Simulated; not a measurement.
# Si2H6 (singlet): one geometry, many settings at distance Si1–H5 along a hydrogen transfer = 1.984 Å, part 2 of 2

Gaussian basis; the settings change from run to run. The steps go on from the part before.

### Step 6. CCSD(T) on UHF/cc-pVDZ

in.yaml reads:

```yaml
crystal:
  periodic: [false, false, false]
  atoms:
    - {symbol: Si, position_ang: [-1.865881, 0.028327, 0.000001]}
    - {symbol: H, position_ang: [-2.360753, 1.428035, 0.000001]}
    - {symbol: H, position_ang: [-2.360752, -0.671527, 1.212184]}
    - {symbol: H, position_ang: [-2.360753, -0.671527, -1.212182]}
    - {symbol: H, position_ang: [0.118119, 0.028327, 0.000000]}
    - {symbol: Si, position_ang: [1.933119, 0.028327, -0.000001]}
    - {symbol: H, position_ang: [2.545300, -0.845957, 1.090012]}
    - {symbol: H, position_ang: [2.545299, -0.845957, -1.090013]}
basis:
  gaussian: {orbitals: cc-pVDZ}
magnetization: {spin_polarized: true, initial_magnetization: 0}
correlation: {method: ccsd_t, electrons: valence}
```

The run is started by

```sh
> dft run in.yaml --threads 1 --pin off --events-out ev --progress --plain --max-ram 2393MiB
```

The program printed:

```text
Functional definition: HF
  name "HF"
  cite "Fock, Z. Phys. 61, 126 (1930) doi:10.1007/BF01340294"
  parent pbe
  exchange = exact_x
  correlation = 0
626 factors; integrals over basis functions are off by at most 1.5e-3 eV
mean field evaluation 1: about -15814.4159 eV, gradient 8.8e0 eV
mean field evaluation 2: about -15814.4183 eV, gradient 8.8e0 eV
mean field evaluation 4: about -15815.4065 eV, gradient 8.4e-1 eV
mean field evaluation 8: about -15815.4164 eV, gradient 4.2e-3 eV
mean field evaluation 16: about -15815.7975 eV, gradient 1.6e-3 eV
mean field evaluation 32: about -15815.3096 eV, gradient 2.5e0 eV
mean field evaluation 64: about -15815.7975 eV, gradient 2.1e-6 eV
mean field evaluation 96: about -15815.7955 eV, gradient 1.1e-1 eV
mean field evaluation 128: about -15815.7975 eV, gradient 3.6e-4 eV
mean field evaluation 160: about -15814.6818 eV, gradient 2.4e0 eV
mean field evaluation 192: about -15814.0539 eV, gradient 6.8e-4 eV
mean field -15815.79747878 eV, -581.2198370124 hartree, gradient 4.3e-6 eV, S^2 0.733068; 7 other end points of the search recorded, 0 dependent functions left out
determinant -15815.79747878 eV, -581.2198370124 hartree, with singles and doubles -15822.91130578 eV, -581.4812653330 hartree
determinant -15814.05387881 eV, -581.1557608957 hartree, with singles and doubles -15821.60776656 eV, -581.4333611502 hartree
determinant -15815.41639848 eV, -581.2058325700 hartree, with singles and doubles -15823.01100955 eV, -581.4849293787 hartree
10 core orbitals not correlated: weight in the atoms' cores, before any rotation towards them, 1.000 or more for the frozen orbitals, at most 0.000 for the correlated occupied ones
reference -15815.79747878 eV, -581.2198370124 hartree; 7, 7 occupied and 49, 49 virtual orbitals, 626 factors
second order -5.49441459 eV of doubles, -0.00000000 eV of singles
cycle   1  -7.11660981 eV  change   -2.8e-3 eV  update   8.9e-3
cycle   2  -7.12735943 eV  change   -1.1e-2 eV  update   7.7e-3
cycle   3  -7.13188977 eV  change   -4.5e-3 eV  update   5.7e-3
cycle   4  -7.14096911 eV  change   -9.1e-3 eV  update   4.3e-3
cycle   5  -7.15088153 eV  change   -9.9e-3 eV  update   2.1e-3
cycle   6  -7.15633379 eV  change   -5.5e-3 eV  update   8.8e-4
cycle   7  -7.15688289 eV  change   -5.5e-4 eV  update   3.2e-4
cycle   8  -7.15656400 eV  change    3.2e-4 eV  update   1.5e-4
cycle   9  -7.15646763 eV  change    9.6e-5 eV  update   6.7e-5
cycle  10  -7.15650215 eV  change   -3.5e-5 eV  update   3.5e-5
cycle  11  -7.15655021 eV  change   -4.8e-5 eV  update   1.9e-5
cycle  12  -7.15655108 eV  change   -8.6e-7 eV  update   1.1e-5
perturbative correction -0.21707336 eV, -0.0079772988 hartree
Total energy: -15823.17110321 eV, -581.4908127125 hartree
```

It took 10 s on 1 thread of Arm Neoverse V1, shared host.

From the report: ⟨S²⟩ of the determinant 0.733 (pure singlet: 0.00); correlation -7.3736 eV; T1 0.059; largest double amplitude 0.14. The determinant is far from a pure spin state, so its energy mixes those of several spin states (harmless only where they are near-degenerate, as at dissociation).

### Step 7. BCCD on UHF/6-31G

Changes to in.yaml since step 6:

```diff
@@ -12,4 +12,6 @@
 basis:
-  gaussian: {orbitals: cc-pVDZ}
+  gaussian: {orbitals: 6-31G}
 magnetization: {spin_polarized: true, initial_magnetization: 0}
-correlation: {method: ccsd_t, electrons: valence}
+correlation: {method: bccd, electrons: all}
+scf: {lower_state_search: light}
+output: {forces: true}
```

Launched as before.

The program printed:

```text
Functional definition: HF
  name "HF"
  cite "Fock, Z. Phys. 61, 126 (1930) doi:10.1007/BF01340294"
  parent pbe
  exchange = exact_x
  correlation = 0
472 factors; integrals over basis functions are off by at most 1.8e-4 eV
mean field evaluation 1: about -15811.6839 eV, gradient 7.2e0 eV
mean field evaluation 2: about -15811.6868 eV, gradient 7.2e0 eV
mean field evaluation 4: about -15812.3698 eV, gradient 6.5e-1 eV
mean field evaluation 8: about -15812.3770 eV, gradient 8.5e-7 eV
mean field evaluation 16: about -15812.7144 eV, gradient 2.9e-3 eV
mean field evaluation 32: about -15812.7143 eV, gradient 3.0e-6 eV
mean field evaluation 64: about -15812.7143 eV, gradient 1.2e-2 eV
mean field evaluation 96: about -15810.6112 eV, gradient 4.8e0 eV
mean field evaluation 128: about -15812.6194 eV, gradient 1.1e0 eV
mean field evaluation 160: about -15811.0977 eV, gradient 3.0e-2 eV
mean field -15812.71432146 eV, -581.1065330711 hartree, gradient 2.2e-6 eV, S^2 0.715265; 6 other end points of the search recorded, 0 dependent functions left out
determinant -15812.71432146 eV, -581.1065330711 hartree, with singles and doubles -15817.00192354 eV, -581.2640995410 hartree
determinant -15811.09773282 eV, -581.0471245342 hartree, with singles and doubles -15816.01797333 eV, -581.2279400378 hartree
reference -15812.71432146 eV, -581.1065330711 hartree; 17, 17 occupied and 21, 21 virtual orbitals, 472 factors
second order -3.08050446 eV of doubles, -0.00000000 eV of singles
cycle   1  -4.30864684 eV  change   -2.1e-2 eV  update   2.1e-2
cycle   2  -4.30712904 eV  change    1.5e-3 eV  update   1.5e-2
cycle   3  -4.31318644 eV  change   -6.1e-3 eV  update   1.3e-2
cycle   4  -4.34728613 eV  change   -3.4e-2 eV  update   1.2e-2
cycle   5  -4.36383289 eV  change   -1.7e-2 eV  update   1.0e-2
cycle   6  -4.37518739 eV  change   -1.1e-2 eV  update   9.5e-3
cycle   7  -4.39677193 eV  change   -2.2e-2 eV  update   7.7e-3
cycle   8  -4.32932078 eV  change    6.7e-2 eV  update   6.8e-3
cycle   9  -4.45052681 eV  change   -1.2e-1 eV  update   6.6e-3
cycle  10  -4.35216723 eV  change    9.8e-2 eV  update   1.1e-2
cycle  11  -4.36391488 eV  change   -1.2e-2 eV  update   3.0e-3
cycle  12  -4.39142012 eV  change   -2.8e-2 eV  update   1.5e-3
cycle  13  -4.35483504 eV  change    3.7e-2 eV  update   2.8e-3
cycle  14  -4.35591875 eV  change   -1.1e-3 eV  update   1.7e-3
cycle  15  -4.36496177 eV  change   -9.0e-3 eV  update   1.5e-3
cycle  16  -4.36688540 eV  change   -1.9e-3 eV  update   3.6e-4
cycle  17  -4.36738057 eV  change   -5.0e-4 eV  update   1.1e-4
cycle  18  -4.36747218 eV  change   -9.2e-5 eV  update   4.4e-5
cycle  19  -4.36725871 eV  change    2.1e-4 eV  update   2.4e-5
cycle  20  -4.36733732 eV  change   -7.9e-5 eV  update   1.3e-5
cycle  21  -4.36733840 eV  change   -1.1e-6 eV  update   3.2e-6
cycle  22  -4.36733600 eV  change    2.4e-6 eV  update   2.0e-6
cycle  23  -4.36733539 eV  change    6.0e-7 eV  update   6.3e-7
the calculation of the forces begins
Total energy: -15817.08165686 eV, -581.2670296864 hartree
Atom 0 at    -1.865881     0.028327     0.000001 Å, force     1.478981    -0.304516     0.000000 eV/Å
Atom 1 at    -2.360753     1.428035     0.000001 Å, force     0.083527     0.564707    -0.000000 eV/Å
Atom 2 at    -2.360752    -0.671527     1.212184 Å, force    -0.060241    -0.271863     0.474554 eV/Å
Atom 3 at    -2.360753    -0.671527    -1.212182 Å, force    -0.060241    -0.271863    -0.474554 eV/Å
Atom 4 at     0.118119     0.028327     0.000000 Å, force    -1.374840     0.094735     0.000000 eV/Å
Atom 5 at     1.933119     0.028327    -0.000001 Å, force     0.262574     0.850839    -0.000000 eV/Å
Atom 6 at     2.545300    -0.845957     1.090012 Å, force    -0.164880    -0.331019     0.614291 eV/Å
Atom 7 at     2.545299    -0.845957    -1.090013 Å, force    -0.164880    -0.331019    -0.614291 eV/Å
Dipole moment:    -0.256020    -0.038369    -0.000000 e Å
```

It took 17 s on 1 thread of Arm Neoverse V1, shared host.

From the report: ⟨S²⟩ of the determinant 0.715 (pure singlet: 0.00); correlation -4.3673 eV; largest double amplitude 0.21. The determinant is far from a pure spin state, so its energy mixes those of several spin states (harmless only where they are near-degenerate, as at dissociation).

### Step 8. BCCD/6-31G*

Changes to in.yaml since step 7:

```diff
@@ -12,6 +12,6 @@
 basis:
-  gaussian: {orbitals: 6-31G}
+  gaussian: {orbitals: "6-31G*"}
 magnetization: {spin_polarized: true, initial_magnetization: 0}
-correlation: {method: bccd, electrons: all}
+hamiltonian: {xc: {name: B3LYP}}
+correlation: {method: bccd, electrons: valence}
 scf: {lower_state_search: light}
-output: {forces: true}
```

Same command.

The program printed:

```text
Functional definition: B3LYP
  name "B3LYP"
  cite "Stephens, Devlin, Chabalowski & Frisch, J. Phys. Chem. 98, 11623 (1994) doi:10.1021/j100096a001"
  cite "Becke, Phys. Rev. A 38, 3098 (1988) doi:10.1103/PhysRevA.38.3098"
  cite "Lee, Yang & Parr, Phys. Rev. B 37, 785 (1988) doi:10.1103/PhysRevB.37.785"
  cite "Vosko, Wilk & Nusair, Can. J. Phys. 58, 1200 (1980) doi:10.1139/p80-159"
  parameter a0 = 0.2
  parameter ax = 0.72
  parameter ac = 0.81
  exchange = (1 - a0 - ax)*slater_x + ax*b88_x + a0*exact_x
  correlation = (1 - ac)*vwn_rpa_c + ac*lyp_c
522 factors; integrals over basis functions are off by at most 7.7e-4 eV
mean field evaluation 1: about -15849.2199 eV, gradient 7.1e0 eV
mean field evaluation 2: about -15849.3401 eV, gradient 6.8e0 eV
mean field evaluation 4: about -15849.6956 eV, gradient 2.2e0 eV
mean field evaluation 8: about -15849.7545 eV, gradient 1.5e-2 eV
mean field evaluation 16: about -15849.7545 eV, gradient 4.5e-6 eV
mean field evaluation 32: about -15849.7234 eV, gradient 3.6e-1 eV
mean field -15849.75480235 eV, -582.4677456366 hartree, gradient 2.5e-6 eV, S^2 0.036382; 3 other end points of the search recorded, 0 dependent functions left out
10 core orbitals not correlated: weight in the atoms' cores, before any rotation towards them, 1.000 or more for the frozen orbitals, at most 0.000 for the correlated occupied ones
reference -15813.88483033 eV, -581.1495484787 hartree; 7, 7 occupied and 33, 33 virtual orbitals, 522 factors
second order -4.83021107 eV of doubles, -0.28951224 eV of singles
cycle   1  -5.80650670 eV  change   -6.9e-1 eV  update   8.7e-2
cycle   2  -6.10902606 eV  change   -3.0e-1 eV  update   3.7e-2
cycle   3  -6.21555114 eV  change   -1.1e-1 eV  update   1.9e-2
cycle   4  -6.22379804 eV  change   -8.2e-3 eV  update   8.7e-3
cycle   5  -6.22310296 eV  change    7.0e-4 eV  update   5.7e-3
cycle   6  -6.22265439 eV  change    4.5e-4 eV  update   4.5e-3
cycle   7  -6.22457572 eV  change   -1.9e-3 eV  update   4.0e-3
cycle   8  -6.22743407 eV  change   -2.9e-3 eV  update   3.6e-3
cycle   9  -6.23103356 eV  change   -3.6e-3 eV  update   3.0e-3
cycle  10  -6.23096588 eV  change    6.8e-5 eV  update   2.2e-3
cycle  11  -6.23219097 eV  change   -1.2e-3 eV  update   1.3e-3
cycle  12  -6.22848195 eV  change    3.7e-3 eV  update   7.4e-4
cycle  13  -6.23005298 eV  change   -1.6e-3 eV  update   3.2e-4
cycle  14  -6.22944892 eV  change    6.0e-4 eV  update   1.9e-4
cycle  15  -6.22918329 eV  change    2.7e-4 eV  update   7.6e-5
cycle  16  -6.22946774 eV  change   -2.8e-4 eV  update   5.1e-5
cycle  17  -6.22943546 eV  change    3.2e-5 eV  update   1.5e-5
cycle  18  -6.22944745 eV  change   -1.2e-5 eV  update   6.8e-6
cycle  19  -6.22945536 eV  change   -7.9e-6 eV  update   3.1e-6
Total energy: -15820.11428569 eV, -581.3784767405 hartree
```

Run time: 9.5 s. Hardware: 1 thread of Arm Neoverse V1, shared host.

From the report: ⟨S²⟩ of the determinant 0.036 (pure singlet: 0.00); correlation -6.2295 eV; largest double amplitude 0.18.

### Step 9. The runs in one table

```csv
level,correlated,functions,energy (eV),time
BCCD(T) on RHF/cc-pVDZ (beside a point charge),outside noble gas,66,-15823.2772,1.4 s
CISD/cc-pVDZ,valence,66,-15822.1283,3.9 s
CCSD(T) on RHF/cc-pVDZ,valence,66,-15823.2447,1.4 s
MP2 on RHF/6-31G,valence,38,-15815.6274,0.63 s
CCSD(T) on UHF/cc-pVDZ,valence,66,-15823.1711,10 s
BCCD on UHF/6-31G,all,38,-15817.0817,17 s
BCCD/6-31G* (on B3LYP orbitals),valence,50,-15820.1143,9.5 s
```

### Step 10. Summary of results

What follows sums up all 2 parts.

| quantity | value |
| --- | --- |
| runs | 7 |
| quickest | MP2 on RHF/6-31G, 0.63 s |
| slowest | BCCD on UHF/6-31G, 17 s |

What this shows: Total energies in different bases, with other cores or another treatment of relativity can't be set against each other. BCCD on UHF/6-31G took 26 times as long as MP2 on RHF/6-31G; the jobs differ in more than the method.
